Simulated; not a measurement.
# C₂H₄N₂S₂: single points with varied inputs

Aim: run C₂H₄N₂S₂ under a spread of inputs, and see what each costs and gives.

Method: the settings change from run to run; program: unnamed code, Gaussian basis.

### 1 The molecule

The structure was relaxed beforehand with PBE0-D4 in a triple-zeta def2 set.

10 atoms, charge 0, spin multiplicity 1.

Atoms are counted from 1 here; the program's logs count them from 0.

Bond lengths: N1–C2 1.321 Å, N1–H7 1.005 Å, N1–H8 1.016 Å, C2–S3 1.650 Å, C2–C4 1.526 Å, C4–N5 1.321 Å, C4–S6 1.650 Å, N5–H9 1.005 Å, N5–H10 1.016 Å. Angles: C2–N1–H7 120.0°, C2–N1–H8 117.5°, H7–N1–H8 122.5°, N1–C2–S3 124.9°, N1–C2–C4 113.2°, S3–C2–C4 121.9°, C2–C4–N5 113.2°, C2–C4–S6 121.9°, N5–C4–S6 124.9°, C4–N5–H9 120.0°, C4–N5–H10 117.5°, H9–N5–H10 122.5°.

### 2 LC-wPBE/cc-pVTZ

Options: unrestricted orbitals, atoms shaken by 0.15 Å, density fitting with def2-universal-jkfit.

in.yaml

```yaml
crystal:
  periodic: [false, false, false]
  atoms:
    - {symbol: N, position_ang: [-0.633839, -1.702145, -0.124105]}
    - {symbol: C, position_ang: [0.386251, -0.720224, -0.388404]}
    - {symbol: S, position_ang: [1.909269, -0.755526, -0.304692]}
    - {symbol: C, position_ang: [-0.117768, 0.296080, -0.107528]}
    - {symbol: N, position_ang: [0.260833, 1.480892, 0.250818]}
    - {symbol: S, position_ang: [-2.031765, 0.739411, 0.452443]}
    - {symbol: H, position_ang: [0.373273, -2.542004, -0.457473]}
    - {symbol: H, position_ang: [-1.129713, -1.468431, -0.142229]}
    - {symbol: H, position_ang: [0.005075, 2.581856, 0.381263]}
    - {symbol: H, position_ang: [1.169341, 1.498291, 0.056081]}
basis:
  gaussian: {orbitals: cc-pVTZ, fitting: {mean_field: def2-universal-jkfit}}
magnetization: {spin_polarized: true, initial_magnetization: 0}
hamiltonian: {xc: {name: LC-wPBE}}
output: {forces: true}
```

Started as:

```sh
> dft run in.yaml --threads 4 --pin off --events-out ev --progress --plain --max-ram 10444MiB
```

The program printed, cut to the lines that bear on the results:

```text
Functional definition: LC-wPBE
  name "LC-wPBE"
  cite "Vydrov & Scuseria, J. Chem. Phys. 125, 234109 (2006) doi:10.1063/1.2409292"
  cite "Heyd & Scuseria, J. Chem. Phys. 120, 7274 (2004) doi:10.1063/1.1668634"
  cite "Ernzerhof & Perdew, J. Chem. Phys. 109, 3313 (1998) doi:10.1063/1.476928"
  cite "Perdew, Burke & Ernzerhof, Phys. Rev. Lett. 77, 3865 (1996) doi:10.1103/PhysRevLett.77.3865"
  parent pbe
[...]
632 factors; integrals over basis functions are off by at most 1.0e0 eV
632 factors; integrals over basis functions are off by at most 3.7e-5 eV
[...]
mean field -26756.87424018 eV, -983.2969918659 hartree, gradient 2.6e-7 eV, S^2 1.022995; 5 other end points of the search recorded, 0 dependent functions left out
[...]
reference -26756.87424019 eV, -983.2969918661 hartree; 31, 31 occupied and 213, 213 virtual orbitals, 632 factors
Total energy: -26756.87424019 eV, -983.2969918661 hartree
Atom 0 at    -0.633839    -1.702145    -0.124105 Å, force   118.573260   -53.563287     2.018026 eV/Å
Atom 1 at     0.386251    -0.720224    -0.388404 Å, force    -2.111876   -12.932659    -1.347790 eV/Å
Atom 2 at     1.909269    -0.755526    -0.304692 Å, force     7.761762    -2.026571    -0.665072 eV/Å
Atom 3 at    -0.117768     0.296080    -0.107528 Å, force   -14.123322    17.238466     4.690348 eV/Å
Atom 4 at     0.260833     1.480892     0.250818 Å, force    -0.095116     5.980993     1.155511 eV/Å
Atom 5 at    -2.031765     0.739411     0.452443 Å, force     1.383254    -1.389681    -0.941307 eV/Å
Atom 6 at     0.373273    -2.542004    -0.457473 Å, force    -5.401090     1.577547     1.236690 eV/Å
Atom 7 at    -1.129713    -1.468431    -0.142229 Å, force  -110.735184    49.048357    -4.944576 eV/Å
Atom 8 at     0.005075     2.581856     0.381263 Å, force    -0.692989    -4.474744    -0.762451 eV/Å
Atom 9 at     1.169341     1.498291     0.056081 Å, force     5.441301     0.541580    -0.439378 eV/Å
Dipole moment:     0.010710     0.529564    -0.082389 e Å
```

Wall time 44 s (4 threads of Arm Neoverse V1, shared host); peak memory 0.94 GiB.

Largest force 130.126 eV/Å, dipole 2.57 D, ⟨S²⟩ 1.023. The spin excess of 1.02 shows a contaminated determinant.

### 3 CAM-B3LYP/def2-TZVPP

Options: charge +1, multiplicity 2, D3(BJ) dispersion.

in.yaml

```yaml
crystal:
  periodic: [false, false, false]
  atoms:
    - {symbol: N, position_ang: [-0.347846, -1.722220, -0.181925]}
    - {symbol: C, position_ang: [0.400081, -0.634817, -0.137005]}
    - {symbol: S, position_ang: [2.036405, -0.606419, -0.348305]}
    - {symbol: C, position_ang: [-0.400159, 0.634890, 0.136422]}
    - {symbol: N, position_ang: [0.347864, 1.722196, 0.182080]}
    - {symbol: S, position_ang: [-2.036395, 0.606403, 0.348383]}
    - {symbol: H, position_ang: [0.075700, -2.616577, -0.355678]}
    - {symbol: H, position_ang: [-1.347325, -1.611399, -0.035925]}
    - {symbol: H, position_ang: [-0.075609, 2.616479, 0.356391]}
    - {symbol: H, position_ang: [1.347275, 1.611444, 0.035565]}
basis:
  gaussian: {orbitals: def2-TZVPP}
total_charge: 1
magnetization: {spin_polarized: true, initial_magnetization: 1}
hamiltonian: {xc: {name: CAM-B3LYP}, dispersion: d3bj}
output: {forces: true}
```

The command is unchanged.

The program printed, cut to the lines that bear on the results:

```text
Functional definition: CAM-B3LYP
  name "CAM-B3LYP"
  cite "Yanai, Tew & Handy, Chem. Phys. Lett. 393, 51 (2004) doi:10.1016/j.cplett.2004.06.011"
  cite "Iikura, Tsuneda, Yanai & Hirao, J. Chem. Phys. 115, 3540 (2001) doi:10.1063/1.1383587"
  cite "Becke, Phys. Rev. A 38, 3098 (1988) doi:10.1103/PhysRevA.38.3098"
  cite "Lee, Yang & Parr, Phys. Rev. B 37, 785 (1988) doi:10.1103/PhysRevB.37.785"
  cite "Vosko, Wilk & Nusair, Can. J. Phys. 58, 1200 (1980) doi:10.1139/p80-159"
[...]
  # Exact exchange under (alpha + beta erf(omega r))/r, Becke's under what is left of 1/r.
[...]
1498 factors; their error is unknown
330 factors; integrals over basis functions are off by at most 1.2e-5 eV
[...]
mean field -26782.41469367 eV, -984.2355862196 hartree, gradient 2.0e-5 eV, S^2 0.763752; 6 other end points of the search recorded, 0 dependent functions left out
[...]
Atom 0 at    -0.347846    -1.722220    -0.181925 Å, force     0.665191     0.945507     0.035575 eV/Å
Atom 1 at     0.400081    -0.634817    -0.137005 Å, force    -0.029348    -1.374691    -0.174398 eV/Å
Atom 2 at     2.036405    -0.606419    -0.348305 Å, force    -0.568702     0.083284     0.084642 eV/Å
Atom 3 at    -0.400159     0.634890     0.136422 Å, force     0.029955     1.374065     0.179042 eV/Å
Atom 4 at     0.347864     1.722196     0.182080 Å, force    -0.665578    -0.945086    -0.038700 eV/Å
Atom 5 at    -2.036395     0.606403     0.348383 Å, force     0.568425    -0.083029    -0.086551 eV/Å
Atom 6 at     0.075700    -2.616577    -0.355678 Å, force    -0.110687    -0.320085    -0.027868 eV/Å
Atom 7 at    -1.347325    -1.611399    -0.035925 Å, force    -0.077696    -0.271795    -0.025463 eV/Å
Atom 8 at    -0.075609     2.616479     0.356391 Å, force     0.110676     0.320092     0.027798 eV/Å
Atom 9 at     1.347275     1.611444     0.035565 Å, force     0.077764     0.271739     0.025924 eV/Å
Dipole moment:     0.000010    -0.000007     0.000042 e Å
```

Run time: 34 s. Hardware: 4 threads of Arm Neoverse V1, shared host; peak memory 1.6 GiB.

Largest force 1.386 eV/Å, ⟨S²⟩ 0.764.

### 4 RPA/aug-pcseg-2

Options: atoms shaken by 0.03 Å, correlated electrons set to all.

in.yaml

```yaml
crystal:
  periodic: [false, false, false]
  atoms:
    - {symbol: N, position_ang: [-0.317662, -1.750995, -0.274671]}
    - {symbol: C, position_ang: [0.408406, -0.595356, -0.114182]}
    - {symbol: S, position_ang: [1.972405, -0.589140, -0.352963]}
    - {symbol: C, position_ang: [-0.391945, 0.664857, 0.118490]}
    - {symbol: N, position_ang: [0.400398, 1.671592, 0.164407]}
    - {symbol: S, position_ang: [-2.002558, 0.562876, 0.321999]}
    - {symbol: H, position_ang: [0.078438, -2.635376, -0.341643]}
    - {symbol: H, position_ang: [-1.313416, -1.604318, -0.046526]}
    - {symbol: H, position_ang: [-0.012829, 2.628794, 0.361225]}
    - {symbol: H, position_ang: [1.360505, 1.603254, 0.027880]}
basis:
  gaussian: {orbitals: aug-pcseg-2}
hamiltonian: {xc: {name: HF}}
correlation: {method: rpa, electrons: all}
```

The command is unchanged.

The program printed:

```text
Functional definition: HF
  name "HF"
  cite "Fock, Z. Phys. 61, 126 (1930) doi:10.1007/BF01340294"
  parent pbe
  exchange = exact_x
  correlation = 0
2341 factors; integrals over basis functions are off by at most 1.1e-3 eV
mean field evaluation 1: about -26719.9715 eV, gradient 4.0e1 eV
mean field evaluation 2: about -26720.3908 eV, gradient 4.0e1 eV
mean field evaluation 4: about -26724.1449 eV, gradient 4.7e0 eV
mean field evaluation 8: about -26724.2305 eV, gradient 4.1e-1 eV
mean field evaluation 16: about -26724.2316 eV, gradient 1.5e-6 eV
mean field -26724.23160270 eV, -982.0973970645 hartree, gradient 1.4e-6 eV, S^2 0.000000; 0 other end points of the search recorded, 0 dependent functions left out
reference -26724.23160270 eV, -982.0973970645 hartree; 31, 31 occupied and 345, 345 virtual orbitals, 2341 factors
Total energy: -26762.71674548 eV, -983.5116999755 hartree
```

Run time: 30 s. Hardware: 4 threads of Arm Neoverse V1, shared host; peak memory 2 GiB.

### 5 BHLYP/cc-pVTZ

This run has density fitting with cc-pVTZ-jkfit, D3(BJ) dispersion.

in.yaml

```yaml
crystal:
  periodic: [false, false, false]
  atoms:
    - {symbol: N, position_ang: [-0.347846, -1.722220, -0.181925]}
    - {symbol: C, position_ang: [0.400081, -0.634817, -0.137005]}
    - {symbol: S, position_ang: [2.036405, -0.606419, -0.348305]}
    - {symbol: C, position_ang: [-0.400159, 0.634890, 0.136422]}
    - {symbol: N, position_ang: [0.347864, 1.722196, 0.182080]}
    - {symbol: S, position_ang: [-2.036395, 0.606403, 0.348383]}
    - {symbol: H, position_ang: [0.075700, -2.616577, -0.355678]}
    - {symbol: H, position_ang: [-1.347325, -1.611399, -0.035925]}
    - {symbol: H, position_ang: [-0.075609, 2.616479, 0.356391]}
    - {symbol: H, position_ang: [1.347275, 1.611444, 0.035565]}
basis:
  gaussian: {orbitals: cc-pVTZ, fitting: {mean_field: cc-pVTZ-jkfit}}
hamiltonian: {xc: {name: BHLYP}, dispersion: d3bj}
```

Same command.

The program printed:

```text
Functional definition: BHLYP
  name "BHLYP"
  cite "Becke, J. Chem. Phys. 98, 1372 (1993) doi:10.1063/1.464304"
  cite "Becke, Phys. Rev. A 38, 3098 (1988) doi:10.1103/PhysRevA.38.3098"
  cite "Lee, Yang & Parr, Phys. Rev. B 37, 785 (1988) doi:10.1103/PhysRevB.37.785"
  parameter a = 0.5
  exchange = (1 - a)*b88_x + a*exact_x
  correlation = lyp_c
678 factors; integrals over basis functions are off by at most 6.9e-1 eV
mean field evaluation 1: about -26784.5111 eV, gradient 5.2e1 eV
mean field evaluation 2: about -26783.1251 eV, gradient 5.7e1 eV
mean field evaluation 4: about -26789.6654 eV, gradient 3.4e0 eV
mean field evaluation 8: about -26789.6906 eV, gradient 4.1e-2 eV
mean field evaluation 16: about -26789.6906 eV, gradient 6.7e-5 eV
mean field -26789.69061485 eV, -984.5029713913 hartree, gradient 6.7e-5 eV, S^2 0.000000; 0 other end points of the search recorded, 0 dependent functions left out
reference -26789.69078893 eV, -984.5029777886 hartree; 31, 31 occupied and 213, 213 virtual orbitals, 678 factors
Total energy: -26790.12476383 eV, -984.5189260718 hartree
```

Run time: 2.8 s. Hardware: 4 threads of Arm Neoverse V1, shared host; peak memory 0.43 GiB.

### 6 r2SCANh/def2-SVP

This run has atoms shaken by 0.15 Å, a point charge of 2.00 e beside it, the search for lower states set to full.

in.yaml

```yaml
crystal:
  periodic: [false, false, false]
  atoms:
    - {symbol: N, position_ang: [-0.406757, -1.765510, -0.274228]}
    - {symbol: C, position_ang: [0.661968, -0.564647, 0.103816]}
    - {symbol: S, position_ang: [2.221745, -0.491282, -0.513948]}
    - {symbol: C, position_ang: [-0.234690, 0.440060, 0.050729]}
    - {symbol: N, position_ang: [0.365264, 1.724539, 0.298063]}
    - {symbol: S, position_ang: [-1.997373, 0.729110, 0.303147]}
    - {symbol: H, position_ang: [0.072682, -2.519804, -0.275442]}
    - {symbol: H, position_ang: [-1.296253, -1.616538, -0.055883]}
    - {symbol: H, position_ang: [-0.066170, 2.496484, 0.309204]}
    - {symbol: H, position_ang: [1.266456, 1.613131, -0.059229]}
basis:
  gaussian: {orbitals: def2-SVP, point_charges: [{charge: 2.00, position_ang: [5.798, 0.442, 0.623]}]}
hamiltonian: {xc: {name: r2SCANh}}
scf: {lower_state_search: full}
output: {forces: true}
```

The command is unchanged.

The program printed, cut to the lines that bear on the results:

```text
Functional definition: r2SCANh
  name "r2SCANh"
  cite "Bursch, Neugebauer, Ehlert & Grimme, J. Chem. Phys. 156, 134105 (2022) doi:10.1063/5.0086040"
  cite "Furness, Kaplan, Ning, Perdew & Sun, J. Phys. Chem. Lett. 11, 8208 (2020) doi:10.1021/acs.jpclett.0c02405"
  cite "Furness, Kaplan, Ning, Perdew & Sun, J. Phys. Chem. Lett. 11, 9248 (2020) doi:10.1021/acs.jpclett.0c03077"
  parent r2scan
[...]
1095 factors; integrals over basis functions are off by at most 1.4e-3 eV
[...]
mean field -26770.73398945 eV, -983.8063282571 hartree, gradient 7.5e-5 eV, S^2 0.000000; 5 other end points of the search recorded, 0 dependent functions left out
[...]
reference -26770.73399670 eV, -983.8063285236 hartree; 31, 31 occupied and 81, 81 virtual orbitals, 1095 factors
Total energy: -26770.73399670 eV, -983.8063285236 hartree
Atom 0 at    -0.406757    -1.765510    -0.274228 Å, force     6.898894     8.528247     0.152779 eV/Å
Atom 1 at     0.661968    -0.564647     0.103816 Å, force    -3.140257    -7.558858    -4.389131 eV/Å
Atom 2 at     2.221745    -0.491282    -0.513948 Å, force     0.267864    -0.510386     1.234537 eV/Å
Atom 3 at    -0.234690     0.440060     0.050729 Å, force    -5.082224    10.813629     4.017224 eV/Å
Atom 4 at     0.365264     1.724539     0.298063 Å, force     3.626227   -11.036855    -0.784481 eV/Å
Atom 5 at    -1.997373     0.729110     0.303147 Å, force     2.299819    -2.044754    -0.824085 eV/Å
Atom 6 at     0.072682    -2.519804    -0.275442 Å, force     3.395346    -7.554197    -0.136701 eV/Å
Atom 7 at    -1.296253    -1.616538    -0.055883 Å, force    -5.149331     0.690346     1.548057 eV/Å
Atom 8 at    -0.066170     2.496484     0.309204 Å, force    -4.748288     7.723043    -0.099408 eV/Å
Atom 9 at     1.266456     1.613131    -0.059229 Å, force     2.187593     1.127009    -0.564704 eV/Å
Dipole moment:    -0.901273    -0.058147     0.060431 e Å
```

Wall time 6.5 s (4 threads of Arm Neoverse V1, shared host); peak memory 0.35 GiB.

Largest force 12.606 eV/Å, dipole 4.35 D.

### 7 B97/pcseg-2

Options: atoms shaken by 0.15 Å.

in.yaml

```yaml
crystal:
  periodic: [false, false, false]
  atoms:
    - {symbol: N, position_ang: [-0.251459, -1.396476, -0.077093]}
    - {symbol: C, position_ang: [0.323981, -0.929019, -0.315528]}
    - {symbol: S, position_ang: [2.114796, -0.405863, -0.419940]}
    - {symbol: C, position_ang: [-0.567633, 0.751687, -0.036682]}
    - {symbol: N, position_ang: [0.287528, 1.712107, 0.122658]}
    - {symbol: S, position_ang: [-1.990460, 0.732096, 0.506671]}
    - {symbol: H, position_ang: [0.128836, -2.679180, -0.422576]}
    - {symbol: H, position_ang: [-1.235396, -1.548036, -0.157472]}
    - {symbol: H, position_ang: [0.258675, 2.833130, 0.415733]}
    - {symbol: H, position_ang: [1.537419, 1.606324, 0.212905]}
basis:
  gaussian: {orbitals: pcseg-2}
hamiltonian: {xc: {name: B97}}
```

Same command.

The program printed, cut to the lines that bear on the results:

```text
Functional definition: B97
  name "B97"
  cite "Becke, J. Chem. Phys. 107, 8554 (1997) doi:10.1063/1.475007"
[...]
      + integral(e_c_pw_opposite_spin*poly(b97_u_opposite, cos0, cos1, cos2))
1366 factors; their error is unknown
[...]
mean field -26756.61320814 eV, -983.2873991152 hartree, gradient 1.0e-5 eV, S^2 0.000000; 0 other end points of the search recorded, 0 dependent functions left out
reference -26756.61323737 eV, -983.2874001894 hartree; 31, 31 occupied and 213, 213 virtual orbitals, 1366 factors
Total energy: -26756.61323737 eV, -983.2874001894 hartree
```

Run time: 7.5 s. Hardware: 4 threads of Arm Neoverse V1, shared host; peak memory 0.56 GiB.

### 8 wPBEh/6-31++G**

in.yaml

```yaml
crystal:
  periodic: [false, false, false]
  atoms:
    - {symbol: N, position_ang: [-0.347846, -1.722220, -0.181925]}
    - {symbol: C, position_ang: [0.400081, -0.634817, -0.137005]}
    - {symbol: S, position_ang: [2.036405, -0.606419, -0.348305]}
    - {symbol: C, position_ang: [-0.400159, 0.634890, 0.136422]}
    - {symbol: N, position_ang: [0.347864, 1.722196, 0.182080]}
    - {symbol: S, position_ang: [-2.036395, 0.606403, 0.348383]}
    - {symbol: H, position_ang: [0.075700, -2.616577, -0.355678]}
    - {symbol: H, position_ang: [-1.347325, -1.611399, -0.035925]}
    - {symbol: H, position_ang: [-0.075609, 2.616479, 0.356391]}
    - {symbol: H, position_ang: [1.347275, 1.611444, 0.035565]}
basis:
  gaussian: {orbitals: "6-31++G**"}
hamiltonian: {xc: {name: wPBEh}}
```

Same command.

The program printed, cut to the lines that bear on the results:

```text
Functional definition: wPBEh
  name "wPBEh"
  cite "Heyd, Scuseria & Ernzerhof, J. Chem. Phys. 118, 8207 (2003) doi:10.1063/1.1564060"
  cite "Krukau, Vydrov, Izmaylov & Scuseria, J. Chem. Phys. 125, 224106 (2006) doi:10.1063/1.2404663"
  cite "Heyd & Scuseria, J. Chem. Phys. 120, 7274 (2004) doi:10.1063/1.1668634"
  cite "Ernzerhof & Perdew, J. Chem. Phys. 109, 3313 (1998) doi:10.1063/1.476928"
  cite "Perdew, Burke & Ernzerhof, Phys. Rev. Lett. 77, 3865 (1996) doi:10.1103/PhysRevLett.77.3865"
  parent pbe
[...]
1584 factors; their error is unknown
148 factors; integrals over basis functions are off by at most 1.4e-6 eV
[...]
mean field -26777.82766358 eV, -984.0670159729 hartree, gradient 3.6e-5 eV, S^2 0.000000; 0 other end points of the search recorded, 0 dependent functions left out
reference -26777.82773984 eV, -984.0670187756 hartree; 31, 31 occupied and 115, 115 virtual orbitals, 1584 factors
Total energy: -26777.82773984 eV, -984.0670187756 hartree
```

Wall time 2.7 s (4 threads of Arm Neoverse V1, shared host); peak memory 0.35 GiB.

### 9 r2SCAN0/6-31G

Options: D3(BJ) with three-body dispersion.

in.yaml: that of step 8 with these lines changed.

```diff
@@ -14,3 +14,3 @@
 basis:
-  gaussian: {orbitals: "6-31++G**"}
-hamiltonian: {xc: {name: wPBEh}}
+  gaussian: {orbitals: 6-31G}
+hamiltonian: {xc: {name: r2SCAN0}, dispersion: d3bjatm}
```

Same command.

The program printed, cut to the lines that bear on the results:

```text
Functional definition: r2SCAN0
  name "r2SCAN0"
  cite "Bursch, Neugebauer, Ehlert & Grimme, J. Chem. Phys. 156, 134105 (2022) doi:10.1063/5.0086040"
  cite "Furness, Kaplan, Ning, Perdew & Sun, J. Phys. Chem. Lett. 11, 8208 (2020) doi:10.1021/acs.jpclett.0c02405"
  cite "Furness, Kaplan, Ning, Perdew & Sun, J. Phys. Chem. Lett. 11, 9248 (2020) doi:10.1021/acs.jpclett.0c03077"
  parent r2scan
[...]
926 factors; integrals over basis functions are off by at most 1.8e-4 eV
[...]
mean field -26781.22840087 eV, -984.1919907634 hartree, gradient 2.0e-5 eV, S^2 0.000000; 0 other end points of the search recorded, 0 dependent functions left out
reference -26781.22840739 eV, -984.1919910030 hartree; 31, 31 occupied and 39, 39 virtual orbitals, 926 factors
Total energy: -26781.32954864 eV, -984.1957078753 hartree
```

It took 2 s on 4 threads of Arm Neoverse V1, shared host.

### 10 B97/def2-TZVPD

in.yaml: that of step 9 with these lines changed.

```diff
@@ -14,3 +14,3 @@
 basis:
-  gaussian: {orbitals: 6-31G}
-hamiltonian: {xc: {name: r2SCAN0}, dispersion: d3bjatm}
+  gaussian: {orbitals: def2-TZVPD}
+hamiltonian: {xc: {name: B97}}
```

Launched as before.

The program printed, cut to the lines that bear on the results:

```text
Functional definition: B97
  name "B97"
  cite "Becke, J. Chem. Phys. 107, 8554 (1997) doi:10.1063/1.475007"
[...]
      + integral(e_c_pw_opposite_spin*poly(b97_u_opposite, cos0, cos1, cos2))
1502 factors; their error is unknown
[...]
mean field -26788.42492857 eV, -984.4564582785 hartree, gradient 1.7e-5 eV, S^2 0.000000; 0 other end points of the search recorded, 0 dependent functions left out
reference -26788.42497976 eV, -984.4564601596 hartree; 31, 31 occupied and 245, 245 virtual orbitals, 1502 factors
Total energy: -26788.42497976 eV, -984.4564601596 hartree
```

It took 9.5 s on 4 threads of Arm Neoverse V1, shared host; peak memory 0.73 GiB.

### 11 All runs side by side

```csv
level,charge,multiplicity,geometry,functions,energy (eV),time
LC-wPBE/cc-pVTZ,0,1,shaken,244,-26756.874,44 s
CAM-B3LYP/def2-TZVPP,1,2,relaxed,264,-26782.668,34 s
RPA/aug-pcseg-2,0,1,shaken,376,-26762.717,30 s
BHLYP/cc-pVTZ,0,1,relaxed,244,-26790.125,2.8 s
r2SCANh/def2-SVP,0,1,"shaken, point charge",112,-26770.734,6.5 s
B97/pcseg-2,0,1,shaken,244,-26756.613,7.5 s
wPBEh/6-31++G**,0,1,relaxed,146,-26777.828,2.7 s
r2SCAN0/6-31G,0,1,relaxed,70,-26781.330,2 s
B97/def2-TZVPD,0,1,relaxed,276,-26788.425,9.5 s
```

### 12 What came out

| quantity | value |
| --- | --- |
| runs | 9 |
| quickest | r2SCAN0/6-31G, 2 s |
| slowest | LC-wPBE/cc-pVTZ, 44 s |
| spread of total energies, same state and geometry | 12.3 eV |

What this shows: Run time spans a factor of 22, from r2SCAN0/6-31G to LC-wPBE/cc-pVTZ. The jobs differ in tasks and options as well as level. Total energies at one charge and spin differ by 12 eV between levels, so only differences within one level mean anything.
